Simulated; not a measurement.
According to PBEsol in a plane-wave PAW code, Mo in the bcc (W type) structure (Im-3m) relaxes to a = 3.129 Å.

Electronic character: metallic (no gap). Gap from PBEsol with spin–orbit coupling: none (metallic).

An equation-of-state fit gives a bulk modulus of 281 GPa. The relaxed-ion elastic constants in GPa are C11 = 496, C12 = 173, C44 = 107. The elastic constants imply a Debye temperature near 467 K.

Measured, for comparison: a (Å) 3.141 [static lattice; 0 K; as given in Daniel Mejia-Rodriguez, S. B. Trickey, Physical review. B. (2018), arXiv:1807.09216] against 3.129; B₀ (GPa) 265 [static lattice; 0 K; as given in Vázquez-Parga, Fernández-Martínez, Viñes, J. Chem. Theory Comput. (2023), doi:10.1021/acs.jctc.3c00612] against 281; C11 (GPa) 478 [0 K or low temperature; 0 K; as given in X. Gong, A. Dal Corso, The Journal of Chemical Physics (2024), arXiv:2406.16634] against 496. The calculation is for a static lattice.

The cell was relaxed with PBEsol under the symmetry of its start. The run is not spin-polarised. As this level gives no gap, shear constants depend on the k-mesh and smearing (Fermi–Dirac, 0.1 eV here). Scalar-relativistic: spin–orbit coupling is off unless named, which matters more the heavier the elements.

Potentials: the earlier of the program's two PAW sets. The files were generated under PBE; for other functionals the program regenerates the frozen cores, and for LDA and PBEsol the local potential too.
